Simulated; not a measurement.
# CH₄Si (triplet): correlated methods under varied settings at distance C1–H5 along a hydrogen transfer = 1.412 Å

Aim: run CH₄Si (triplet) at one geometry under a spread of methods and options, and see what each costs and gives.

Method: the settings change from run to run; program: unnamed code, Gaussian basis.

7 further runs of the same task are left out: 1 for a mislabelled method, 4 that didn't finish, 2 set aside as unsound or not needed.

### 1 The system

The geometry derives from fragments relaxed apart (PBE0/def2-TZVP) and kept rigid, so it is no stationary point. A hydrogen atom is moved between rigid fragments.

6 atoms, charge 0, spin multiplicity 3.

Atoms are counted from 1 here; the program's logs count them from 0.

Bond lengths: C1–H2 1.090 Å, C1–H3 1.090 Å, C1–H4 1.090 Å, H5–Si6 1.494 Å. Angles: H2–C1–H3 109.5°, H2–C1–H4 109.5°, H3–C1–H4 109.5°.

As a file:

```
C    -1.8569    0.0000    0.0000
H    -2.2201    1.0273    0.0000
H    -2.2201   -0.5137    0.8897
H    -2.2201   -0.5137   -0.8897
H    -0.4449    0.0000    0.0000
Si    1.0491    0.0000    0.0000
```

### 2 NEVPT4(SD)(8,5)/STO-3G

Contents of in.yaml:

```yaml
crystal:
  periodic: [false, false, false]
  atoms:
    - {symbol: C, position_ang: [-1.856904, 0.000000, 0.000000]}
    - {symbol: H, position_ang: [-2.220110, 1.027301, 0.000000]}
    - {symbol: H, position_ang: [-2.220110, -0.513650, 0.889668]}
    - {symbol: H, position_ang: [-2.220110, -0.513650, -0.889669]}
    - {symbol: H, position_ang: [-0.444904, 0.000000, 0.000000]}
    - {symbol: Si, position_ang: [1.049096, 0.000000, 0.000000]}
basis:
  gaussian: {orbitals: STO-3G}
magnetization: {spin_polarized: false, initial_magnetization: 2}
correlation: {method: fic_nevpt4_sd, electrons: outside_noble_gas, active_space: {window: {electrons: 8, orbitals: 5}, states: [{multiplicity: 3, weights: [0.5, 0.5]}], root: 1}}
accuracy: high
```

Command:

```
dft run in.yaml --threads 1 --pin off --events-out ev --progress --plain --max-ram 2393MiB
```

Output:

```text
Functional definition: HF
  name "HF"
  cite "Fock, Z. Phys. 61, 126 (1930) doi:10.1007/BF01340294"
  parent pbe
  exchange = exact_x
  correlation = 0
293 factors; integrals over basis functions are off by at most 1.1e-8 eV
mean field evaluation 1: about -8846.2561 eV, gradient 7.3e0 eV
mean field evaluation 2: about -8846.3292 eV, gradient 7.2e0 eV
mean field evaluation 4: about -8846.6297 eV, gradient 7.0e-1 eV
mean field evaluation 8: about -8846.6355 eV, gradient 1.4e-2 eV
mean field evaluation 16: about -8846.3093 eV, gradient 1.5e0 eV
mean field evaluation 32: about -8846.6355 eV, gradient 9.7e-8 eV
mean field evaluation 64: about -8846.3446 eV, gradient 6.0e-1 eV
mean field -8846.63550204 eV, -325.1078582350 hartree, gradient 2.7e-8 eV, S^2 2.000000; 9 other end points of the search recorded, 0 dependent functions left out
reference -8846.63550204 eV, -325.1078582350 hartree; 13, 11 occupied and 5, 7 virtual orbitals, 293 factors
state -8846.56834167 eV, -325.1053901371 hartree
state -8839.89022185 eV, -324.8599737602 hartree
state -8846.56834167 eV, -325.1053901371 hartree; corrected -8849.37965505 eV, -325.2087039982 hartree
state -8839.89022185 eV, -324.8599737602 hartree; corrected -8842.37050519 eV, -324.9511224916 hartree
WARN: 1 active orbitals are nearly empty or full. The corrections depend on them more than the energy does, and are more stable in an active space without them
Total energy: -8842.37050519 eV, -324.9511224916 hartree
```

It took 0.72 s on 1 thread of Arm Neoverse V2, shared host.

From the report: 25 determinants; active occupations (of the averaged states) 2.00, 2.00, 1.50, 1.50, 1.00. The report marks this result as in doubt.

### 3 BCCD(T) on UHF/6-31G*

Contents of in.yaml:

```yaml
crystal:
  periodic: [false, false, false]
  atoms:
    - {symbol: C, position_ang: [-1.856904, 0.000000, 0.000000]}
    - {symbol: H, position_ang: [-2.220110, 1.027301, 0.000000]}
    - {symbol: H, position_ang: [-2.220110, -0.513650, 0.889668]}
    - {symbol: H, position_ang: [-2.220110, -0.513650, -0.889669]}
    - {symbol: H, position_ang: [-0.444904, 0.000000, 0.000000]}
    - {symbol: Si, position_ang: [1.049096, 0.000000, 0.000000]}
basis:
  gaussian: {orbitals: "6-31G*"}
magnetization: {spin_polarized: true, initial_magnetization: 2}
correlation: {method: bccd_t, electrons: outside_noble_gas, diis_vectors: 12}
scf: {lower_state_search: full}
```

Launched as before.

Output, cut to the lines that bear on the results:

```text
Functional definition: HF
  name "HF"
  cite "Fock, Z. Phys. 61, 126 (1930) doi:10.1007/BF01340294"
  parent pbe
[...]
435 factors; integrals over basis functions are off by at most 8.6e-4 eV
[...]
mean field -8951.21244443 eV, -328.9509899832 hartree, gradient 2.5e-6 eV, S^2 2.049499; 13 other end points of the search recorded, 0 dependent functions left out
determinant -8951.21244443 eV, -328.9509899832 hartree, with singles and doubles -8957.38992757 eV, -329.1780083011 hartree
determinant -8950.65437776 eV, -328.9304814113 hartree, with singles and doubles -8956.69382303 eV, -329.1524269311 hartree
6 core orbitals not correlated: weight in the atoms' cores, before any rotation towards them, 1.000 or more for the frozen orbitals, at most 0.000 for the correlated occupied ones
reference -8951.21244443 eV, -328.9509899832 hartree; 7, 5 occupied and 29, 31 virtual orbitals, 435 factors
second order -5.16946714 eV of doubles, -0.00000000 eV of singles
cycle   1  -6.16796981 eV  change    9.5e-3 eV  update   1.1e-2
[...]
cycle  10  -6.16263140 eV  change    3.8e-6 eV  update   7.4e-6
perturbative correction -0.19538320 eV, -0.0071802003 hartree
Total energy: -8957.57045904 eV, -329.1846427103 hartree
```

It took 2.9 s on 1 thread of Arm Neoverse V2, shared host.

From the report: ⟨S²⟩ of the determinant 2.049 (pure triplet: 2.00); correlation -6.3580 eV; largest double amplitude 0.13.

### 4 BCCD(T)/def2-mTZVP

Changes to in.yaml since step 3:

```diff
@@ -10,5 +10,5 @@
 basis:
-  gaussian: {orbitals: "6-31G*"}
-magnetization: {spin_polarized: true, initial_magnetization: 2}
-correlation: {method: bccd_t, electrons: outside_noble_gas, diis_vectors: 12}
-scf: {lower_state_search: full}
+  gaussian: {orbitals: def2-mTZVP, fitting: {mean_field: def2-universal-jkfit}}
+magnetization: {spin_polarized: false, initial_magnetization: 2}
+hamiltonian: {xc: {name: PBE0}}
+correlation: {method: bccd_t, electrons: outside_noble_gas}
```

The command is unchanged.

Output, cut to the lines that bear on the results:

```text
Functional definition: PBE0
  name "PBE0"
  cite "Adamo & Barone, J. Chem. Phys. 110, 6158 (1999) doi:10.1063/1.478522"
  cite "Perdew, Burke & Ernzerhof, Phys. Rev. Lett. 77, 3865 (1996) doi:10.1103/PhysRevLett.77.3865"
  parent pbe
[...]
275 factors; integrals over basis functions are off by at most 3.5e-1 eV
[...]
mean field -8970.62835487 eV, -329.6645115312 hartree, gradient 7.1e-6 eV, S^2 2.000000; 2 other end points of the search recorded, 0 dependent functions left out
[...]
6 core orbitals not correlated: weight in the atoms' cores, before any rotation towards them, 1.000 or more for the frozen orbitals, at most 0.000 for the correlated occupied ones
reference -8951.54662010 eV, -328.9632707125 hartree; 7, 5 occupied and 40, 42 virtual orbitals, 275 factors
second order -5.60908387 eV of doubles, -0.26571679 eV of singles
cycle   1  -6.26696864 eV  change   -4.0e-1 eV  update   8.6e-2
[...]
cycle  13  -6.61601950 eV  change   -1.1e-5 eV  update   6.7e-6
perturbative correction -0.22434089 eV, -0.0082443757 hartree
Total energy: -8958.38698049 eV, -329.2146493202 hartree
```

It took 3.9 s on 1 thread of Arm Neoverse V2, shared host.

From the report: correlation -6.8404 eV; largest double amplitude 0.12.

### 5 CASCI(12,8)/STO-3G

Changes to in.yaml since step 4:

```diff
@@ -10,5 +10,4 @@
 basis:
-  gaussian: {orbitals: def2-mTZVP, fitting: {mean_field: def2-universal-jkfit}}
+  gaussian: {orbitals: STO-3G}
 magnetization: {spin_polarized: false, initial_magnetization: 2}
-hamiltonian: {xc: {name: PBE0}}
-correlation: {method: bccd_t, electrons: outside_noble_gas}
+correlation: {active_space: {window: {electrons: 12, orbitals: 8}, fixed_orbitals: true, states: [{multiplicity: 3, weights: [1, 0.5, 0.5, 1]}], root: 0}}
```

Launched as before.

Output:

```text
Functional definition: HF
  name "HF"
  cite "Fock, Z. Phys. 61, 126 (1930) doi:10.1007/BF01340294"
  parent pbe
  exchange = exact_x
  correlation = 0
287 factors; integrals over basis functions are off by at most 3.8e-8 eV
mean field evaluation 1: about -8846.2603 eV, gradient 7.3e0 eV
mean field evaluation 2: about -8846.3294 eV, gradient 7.2e0 eV
mean field evaluation 4: about -8846.6297 eV, gradient 7.0e-1 eV
mean field evaluation 8: about -8846.6355 eV, gradient 9.0e-3 eV
mean field evaluation 16: about -8846.3241 eV, gradient 2.8e-2 eV
mean field evaluation 32: about -8846.6355 eV, gradient 1.3e-4 eV
mean field -8846.63550203 eV, -325.1078582347 hartree, gradient 2.9e-6 eV, S^2 2.000000; 9 other end points of the search recorded, 0 dependent functions left out
reference -8846.63550203 eV, -325.1078582347 hartree; 13, 11 occupied and 5, 7 virtual orbitals, 287 factors
state -8847.01080511 eV, -325.1216503686 hartree
state -8847.00897733 eV, -325.1215831989 hartree
state -8846.92263861 eV, -325.1184103095 hartree
state -8841.01455607 eV, -324.9012922806 hartree
Total energy: -8847.01080511 eV, -325.1216503686 hartree
```

Run time: 0.18 s. Hardware: 1 thread of Arm Neoverse V2, shared host.

From the report: 384 determinants; active occupations (of the averaged states) 2.00, 2.00, 2.00, 1.97, 1.66, 0.85, 0.84, 0.68.

### 6 All runs side by side

 † marks a result that the program doubts.

```csv
level,correlated,functions,energy (eV),time
"NEVPT4(SD)(8,5)/STO-3G (excited root 1 of an average) †",outside noble gas,18,-8842.3705,0.72 s
BCCD(T) on UHF/6-31G*,outside noble gas,42,-8957.5705,2.9 s
BCCD(T)/def2-mTZVP (on PBE0 orbitals),outside noble gas,53,-8958.3870,3.9 s
"CASCI(12,8)/STO-3G (lowest root of an average)",,18,-8847.0108,0.18 s
```

### 7 What came out

| quantity | value |
| --- | --- |
| runs | 4 |
| quickest | CASCI(12,8)/STO-3G (lowest root of an average), 0.18 s |
| slowest | BCCD(T)/def2-mTZVP (on PBE0 orbitals), 3.9 s |

In words: Total energies in different bases, with other cores or another treatment of relativity can't be set against each other. BCCD(T)/def2-mTZVP (on PBE0 orbitals) took 22 times as long as CASCI(12,8)/STO-3G (lowest root of an average); the jobs differ in more than the method.
